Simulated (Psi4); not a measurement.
# PH3 (phosphine) at M06-2X/aug-cc-pVTZ, part 2 of 2

Psi4 1.11. The steps go on from the part before.

## (3) The distorted shape: energy and forces at M06-2X/aug-cc-pVTZ

The input, h3p.xyz:

```xyz
4
H3P
P      0.504648    -1.001493    -0.180752
H      0.789548    -0.708993     1.179048
H     -0.846852    -1.337993     0.094848
H      0.028700     1.023500    -0.636900
```

The input, job.py:

```python
import psi4

psi4.set_memory(1600000000)
psi4.set_num_threads(1)
psi4.core.set_output_file('h3p.out', False)

with open('h3p.xyz') as f:
    atoms = ''.join(f.readlines()[2:])
m = psi4.geometry('0 1\n' + atoms + 'symmetry c1\nno_reorient\nno_com')

psi4.set_options({
    'basis': 'aug-cc-pVTZ',
    'puream': True,
    'e_convergence': 1e-09,
    'd_convergence': 1e-08,
    'scf_type': 'pk',
    'dft_radial_points': 99,
    'dft_spherical_points': 590,
})

result, w = psi4.gradient('m06-2x', molecule=m, return_wfn=True)
psi4.oeprop(w, 'MULLIKEN_CHARGES', 'QUADRUPOLE', 'LOWDIN_CHARGES')
print('gradient / Eh bohr^-1')
print(result.np.round(6))
print(f'energy = {w.energy():.10f} Eh')
for k, v in sorted(psi4.core.scalar_variables().items()):
    print(f'{k:45s} {v:18.10f}')
```

On the command line:

```bash
$ python job.py
```

h3p.out:

```text
gradient() will perform analytic gradient computation.

   => Loading Basis Set <=

    Name: AUG-CC-PVTZ
    Role: ORBITAL
    Keyword: BASIS

         ---------------------------------------------------------
                                   SCF
                              RKS Reference
                        1 Threads,   1525 MiB Core
         ---------------------------------------------------------

  ==> Geometry <==

    Molecular point group: c1
    Full point group: C1

    Geometry (in Angstrom), charge = 0, multiplicity = 1:

       Center              X                  Y                   Z               Mass
    ------------   -----------------  -----------------  -----------------  -----------------
         P            0.504648000000    -1.001493000000    -0.180752000000    30.973761998420
         H            0.789548000000    -0.708993000000     1.179048000000     1.007825032230
         H           -0.846852000000    -1.337993000000     0.094848000000     1.007825032230
         H            0.028700000000     1.023500000000    -0.636900000000     1.007825032230

  Running in c1 symmetry.

  Rotational constants: A =      3.71418  B =      0.38221  C =      0.38000 [cm^-1]
  Rotational constants: A = 111348.43184  B =  11458.25955  C =  11392.00051 [MHz]
  Nuclear repulsion =   15.569137306333706

  Charge       = 0
  Multiplicity = 1
  Electrons    = 18
  Nalpha       = 9
  Nbeta        = 9

  ==> Algorithm <==

  SCF Algorithm Type is PK.
  DIIS enabled.
  MOM disabled.
  Fractional occupation disabled.
  Guess Type is SAD.
  Energy threshold   = 1.00e-09
  Density threshold  = 1.00e-08
  Integral threshold = 1.00e-12

  ==> Primary Basis <==

  Basis Set: AUG-CC-PVTZ
    Blend: AUG-CC-PVTZ
    Number of shells: 43
    Number of basis functions: 119
    Number of Cartesian functions: 134
    Spherical Harmonics?: true
    Max angular momentum: 3

  ==> DFT Potential <==

   => LibXC <=

    Version 7.1.2

   => Composite Functional: M06-2X <=

    Deriv               =              1
    GGA                 =           TRUE
    Meta                =           TRUE

    Exchange Hybrid     =           TRUE
    MP2 Hybrid          =          FALSE

   => Exchange Functionals <=

    1.0000   XC_HYB_MGGA_X_M06_2X

   => Exact (HF) Exchange <=

    0.5400               HF

   => Correlation Functionals <=

    1.0000   XC_MGGA_C_M06_2X

   => LibXC Density Thresholds  <==

    XC_MGGA_C_M06_2X:  1.00E-12
    XC_HYB_MGGA_X_M06_2X:  1.00E-15

   => Molecular Quadrature <=

    Radial Scheme          =       TREUTLER
    Pruning Scheme         =           NONE
    Nuclear Scheme         =       TREUTLER

    Blocking Scheme        =         OCTREE
    BS radius alpha        =              1
    Pruning alpha          =              1
    Radial Points          =             99
    Spherical Points       =            590
    Total Points           =         227818
    Total Blocks           =           1695
    Max Points             =            256
    Max Functions          =            119
    Weights Tolerance      =       1.00E-15

  ==> Integral Setup <==

  Using in-core PK algorithm.
   Calculation information:
      Number of atoms:                   4
      Number of AO shells:              43
      Number of primitives:             97
      Number of atomic orbitals:       134
      Number of basis functions:       119

      Integral cutoff                 1.00e-12
      Number of threads:                 1

  Performing in-core PK
  Using 50986740 doubles for integral storage.
  We computed 447895 shell quartets total.
  Whereas there are 447931 unique shell quartets.

  ==> DiskJK: Disk-Based J/K Matrices <==

    J tasked:                  Yes
    K tasked:                  Yes
    wK tasked:                  No
    Memory [MiB]:             1029
    Schwarz Cutoff:          1E-12

  Cached 5.9% of DFT collocation blocks in 0.103 [GiB].

  Minimum eigenvalue in the overlap matrix is 2.0381978838E-04.
  Reciprocal condition number of the overlap matrix is 2.6966695390E-05.
    Using symmetric orthogonalization.

  ==> Pre-Iterations <==

  SCF Guess: Superposition of Atomic Densities via on-the-fly atomic UHF (no occupation information).

   -------------------------
    Irrep   Nso     Nmo
   -------------------------
     A        119     119
   -------------------------
    Total     119     119
   -------------------------

  ==> Iterations <==

                        Total Energy        Delta E     RMS |[F,P]|

   @RKS iter SAD:  -342.62263569229185   -3.42623e+02   0.00000e+00
   @RKS iter   1:  -342.99177564788869   -3.69140e-01   2.50510e-03 ADIIS/DIIS
   @RKS iter   2:  -342.99897615700382   -7.20051e-03   2.16475e-03 ADIIS/DIIS
   @RKS iter   3:  -343.04908783778478   -5.01117e-02   1.71902e-04 ADIIS/DIIS
   @RKS iter   4:  -343.04951793272414   -4.30095e-04   6.92335e-05 DIIS
   @RKS iter   5:  -343.04958102727920   -6.30946e-05   1.18715e-05 DIIS
   @RKS iter   6:  -343.04958265464211   -1.62736e-06   1.87931e-06 DIIS
   @RKS iter   7:  -343.04958272093603   -6.62939e-08   5.33489e-07 DIIS
   @RKS iter   8:  -343.04958272584753   -4.91150e-09   1.27193e-07 DIIS
   @RKS iter   9:  -343.04958272622270   -3.75167e-10   4.53939e-08 DIIS
   @RKS iter  10:  -343.04958272627709   -5.43992e-11   6.17923e-09 DIIS
  Energy and wave function converged.

  ==> Post-Iterations <==

   Electrons on quadrature grid:
      Ntotal   =   18.0000002757 ; deviation = 2.757e-07

    Orbital Energies [Eh]
    ---------------------

    Doubly Occupied:

       1A    -78.091119     2A     -6.884241     3A     -4.999140
       4A     -4.998071     5A     -4.996122     6A     -0.711973
       7A     -0.451872     8A     -0.376423     9A     -0.325288

    Virtual:

      10A     -0.055251    11A      0.001996    12A      0.023359
      13A      0.030321    14A      0.036129    15A      0.042167
      16A      0.061502    17A      0.095070    18A      0.098353
      19A      0.126300    20A      0.127821    21A      0.130305
      22A      0.187249    23A      0.212627    24A      0.237637
      25A      0.243992    26A      0.244044    27A      0.255362
      28A      0.262192    29A      0.266729    30A      0.271180
      31A      0.272983    32A      0.296417    33A      0.301605
      34A      0.440622    35A      0.444146    36A      0.445359
      37A      0.470131    38A      0.488353    39A      0.507977
      40A      0.517380    41A      0.537137    42A      0.576592
      43A      0.600592    44A      0.621903    45A      0.627885
      46A      0.645343    47A      0.650299    48A      0.658318
      49A      0.701386    50A      0.752808    51A      0.757305
      52A      0.819042    53A      0.832452    54A      0.864073
      55A      0.871867    56A      0.874380    57A      0.909941
      58A      0.932379    59A      0.977979    60A      0.980850
      61A      1.002315    62A      1.007535    63A      1.023658
      64A      1.085554    65A      1.089670    66A      1.109064
      67A      1.114490    68A      1.138842    69A      1.253865
      70A      1.319159    71A      1.333405    72A      1.381291
      73A      1.388943    74A      1.419515    75A      1.480374
      76A      1.491915    77A      1.614344    78A      1.614438
      79A      1.643528    80A      1.665195    81A      1.705844
      82A      1.725111    83A      1.900851    84A      1.924569
      85A      1.966829    86A      1.986795    87A      2.064175
      88A      2.107477    89A      2.313432    90A      2.388015
      91A      2.581958    92A      2.670031    93A      3.047993
      94A      3.161973    95A      3.505605    96A      3.521712
      97A      3.539546    98A      3.601008    99A      3.603607
     100A      3.617260   101A      3.626748   102A      3.665823
     103A      3.710841   104A      3.732790   105A      3.756132
     106A      3.804305   107A      3.950953   108A      3.964937
     109A      4.064213   110A      4.144440   111A      4.153036
     112A      4.164159   113A      4.190787   114A      4.226171
     115A      4.271698   116A      4.356371   117A      4.467700
     118A      4.866347   119A      6.871037

    Final Occupation by Irrep:
              A
    DOCC [     9 ]
    NA   [     9 ]
    NB   [     9 ]

  @RKS Final Energy:  -343.04958272627709

   => Energetics <=

    Nuclear Repulsion Energy =             15.5691373063337064
    One-Electron Energy =                -504.2932970134886546
    Two-Electron Energy =                 157.1394780233657400
    DFT Exchange-Correlation Energy =     -11.4649010424878295
    Empirical Dispersion Energy =           0.0000000000000000
    VV10 Nonlocal Energy =                  0.0000000000000000
    Total Energy =                       -343.0495827262770376

Computation Completed

Properties will be evaluated at   0.000000,   0.000000,   0.000000 [a0]

Properties computed using the SCF density matrix

 Multipole Moments:

 ------------------------------------------------------------------------------------
     Multipole            Electronic (a.u.)      Nuclear  (a.u.)        Total (a.u.)
 ------------------------------------------------------------------------------------

 L = 1.  Multiply by 2.5417464519 to convert [e a0] to [Debye]
 Dipole X            :        -14.3309794           14.2506439           -0.0803354
 Dipole Y            :         30.1144875          -30.3223205           -0.2078330
 Dipole Z            :          4.1616151           -3.9198287            0.2417865
 Magnitude           :                                                    0.3287994

 ------------------------------------------------------------------------------------

	total time  =         52 seconds =       0.87 minutes

         ------------------------------------------------------------
                                   SCF GRAD
         ------------------------------------------------------------

  ==> Geometry <==

    Molecular point group: c1
    Full point group: C1

    Geometry (in Angstrom), charge = 0, multiplicity = 1:

       Center              X                  Y                   Z               Mass
    ------------   -----------------  -----------------  -----------------  -----------------
         P            0.504648000000    -1.001493000000    -0.180752000000    30.973761998420
         H            0.789548000000    -0.708993000000     1.179048000000     1.007825032230
         H           -0.846852000000    -1.337993000000     0.094848000000     1.007825032230
         H            0.028700000000     1.023500000000    -0.636900000000     1.007825032230

  Nuclear repulsion =   15.569137306333706

  ==> Basis Set <==

  Basis Set: AUG-CC-PVTZ
    Blend: AUG-CC-PVTZ
    Number of shells: 43
    Number of basis functions: 119
    Number of Cartesian functions: 134
    Spherical Harmonics?: true
    Max angular momentum: 3

  ==> DirectJKGrad: Integral-Direct SCF Gradients <==

    Gradient:                    1
    J tasked:                  Yes
    K tasked:                  Yes
    wK tasked:                  No
    Integrals threads:           1
    Schwarz Cutoff:          1E-12

  ==> DFT Potential <==

   => LibXC <=

    Version 7.1.2

   => Composite Functional: M06-2X <=

    Deriv               =              1
    GGA                 =           TRUE
    Meta                =           TRUE

    Exchange Hybrid     =           TRUE
    MP2 Hybrid          =          FALSE

   => Exchange Functionals <=

    1.0000   XC_HYB_MGGA_X_M06_2X

   => Exact (HF) Exchange <=

    0.5400               HF

   => Correlation Functionals <=

    1.0000   XC_MGGA_C_M06_2X

   => LibXC Density Thresholds  <==

    XC_MGGA_C_M06_2X:  1.00E-12
    XC_HYB_MGGA_X_M06_2X:  1.00E-15

   => Molecular Quadrature <=

    Radial Scheme          =       TREUTLER
    Pruning Scheme         =           NONE
    Nuclear Scheme         =       TREUTLER

    Blocking Scheme        =         OCTREE
    BS radius alpha        =              1
    Pruning alpha          =              1
    Radial Points          =             99
    Spherical Points       =            590
    Total Points           =         227818
    Total Blocks           =           1695
    Max Points             =            256
    Max Functions          =            119
    Weights Tolerance      =       1.00E-15

  -Total Gradient:
     Atom            X                  Y                   Z
    ------   -----------------  -----------------  -----------------
       1        0.013483795166    -0.059507047828     0.014149656006
       2        0.001586396465    -0.001963800642     0.002138445800
       3       -0.001240499628    -0.003055839171     0.000260258057
       4       -0.013836624834     0.064511323071    -0.016528977369

	total time  =         21 seconds =       0.35 minutes

Properties will be evaluated at   0.000000,   0.000000,   0.000000 [a0]
OEProp: No title given, name of density matrix used for the following properties is 'SCF density'

 Multipole Moments:

 ------------------------------------------------------------------------------------
     Multipole            Electronic (a.u.)      Nuclear  (a.u.)        Total (a.u.)
 ------------------------------------------------------------------------------------

 L = 1.  Multiply by 2.5417464519 to convert [e a0] to [Debye]
 Dipole X            :        -14.3309794           14.2506439           -0.0803354
 Dipole Y            :         30.1144875          -30.3223205           -0.2078330
 Dipole Z            :          4.1616151           -3.9198287            0.2417865
 Magnitude           :                                                    0.3287994

 L = 2.  Multiply by 1.3450342976 to convert [e a0^2] to [Debye ang]
 Quadrupole XX       :        -30.4949955           18.4317372          -12.0632583
 Quadrupole XY       :         25.3962658          -24.9201370            0.4761288
 Quadrupole XZ       :          2.6626624           -1.9138347            0.7488277
 Quadrupole YY       :        -77.1353911           65.6549983          -11.4803928
 Quadrupole YZ       :         -4.5929264            3.9303784           -0.6625480
 Quadrupole ZZ       :        -20.3251071            8.1950982          -12.1300089
 Traceless XX        :         12.1568357          -12.3288740           -0.1720383
 Traceless YY        :        -34.4835599           34.8943871            0.4108272
 Traceless ZZ        :         22.3267242          -22.5655130           -0.2387889

 ------------------------------------------------------------------------------------
  Mulliken Charges: (a.u.)
   Center  Symbol    Alpha    Beta     Spin     Total
       1     P     7.62965  7.62965  0.00000 -0.25930
       2     H     0.43815  0.43815  0.00000  0.12369
       3     H     0.43815  0.43815  0.00000  0.12370
       4     H     0.49404  0.49404  0.00000  0.01191

   Total alpha =  9.00000, Total beta =  9.00000, Total charge = -0.00000

  Lowdin Charges: (a.u.)
   Center  Symbol    Alpha    Beta     Spin     Total
       1     P     6.96219  6.96219  0.00000  1.07562
       2     H     0.76273  0.76273  0.00000 -0.52546
       3     H     0.76274  0.76274  0.00000 -0.52547
       4     H     0.51234  0.51234  0.00000 -0.02468

  Total alpha =  9.00000, Total beta =  9.00000, Total charge = -0.00000
```

The script printed:

```text
gradient / Eh bohr^-1
[[ 0.013484 -0.059507  0.01415 ]
 [ 0.001586 -0.001964  0.002138]
 [-0.00124  -0.003056  0.00026 ]
 [-0.013837  0.064511 -0.016529]]
energy = -343.0495827263 Eh
CURRENT ENERGY                                   -343.0495827263
CURRENT REFERENCE ENERGY                         -343.0495827263
DD SOLVATION ENERGY                                 0.0000000000
DFT FUNCTIONAL TOTAL ENERGY                      -343.0495827263
DFT TOTAL ENERGY                                 -343.0495827263
DFT VV10 ENERGY                                     0.0000000000
DFT XC ENERGY                                     -11.4649010425
GRID ELECTRONS ALPHA                                9.0000001378
GRID ELECTRONS BETA                                 9.0000001378
GRID ELECTRONS TOTAL                               18.0000002757
NUCLEAR REPULSION ENERGY                           15.5691373063
ONE-ELECTRON ENERGY                              -504.2932970135
PCM POLARIZATION ENERGY                             0.0000000000
PE ENERGY                                           0.0000000000
SCF ITERATION ENERGY                             -343.0495827263
SCF ITERATIONS                                     10.0000000000
SCF TOTAL ENERGY                                 -343.0495827263
TWO-ELECTRON ENERGY                               157.1394780234
XC GRID RADIAL POINTS                              99.0000000000
XC GRID SPHERICAL POINTS                          590.0000000000
XC GRID TOTAL POINTS                           227818.0000000000
```

Run time: 74 s. Hardware: 1 thread of Intel Xeon Platinum 8259CL at 2.50GHz (Skylake/Cascade Lake), shared host; peak memory 0.9 GiB.

## (4) Results

What follows sums up all 2 parts.

Level: M06-2X/aug-cc-pVTZ.

```
                                                         quantity          value
                                        first shape: total energy  -343.12710 Eh
                                       first shape: dipole moment         0.62 D
                                         first shape: HOMO energy       -8.97 eV
                                         first shape: LUMO energy       -0.13 eV
                                       first shape: HOMO–LUMO gap        8.84 eV
                                    distorted shape: total energy  -343.04958 Eh
                                   distorted shape: dipole moment         0.84 D
                                     distorted shape: HOMO energy       -8.85 eV
                                     distorted shape: LUMO energy       -1.50 eV
                                   distorted shape: HOMO–LUMO gap        7.35 eV
                        distorted shape: largest force on an atom     3.498 eV/Å
energy change with the P1–H4 bond stretched from 1.420 to 2.130 Å       2.109 eV
```

In words: With the P1–H4 bond stretched from 1.420 to 2.130 Å the energy rises by 2.11 eV (204 kJ/mol). The first shape isn't relaxed at this level, so the change isn't measured from a minimum. Mulliken charges (first shape) run from -0.39 on P1 to +0.13 on H4; in a basis this large or diffuse they mean little. The measured dipole moment is 0.58 D (NIST CCCBDB); the computed value is 0.04 D (7 %) too high.
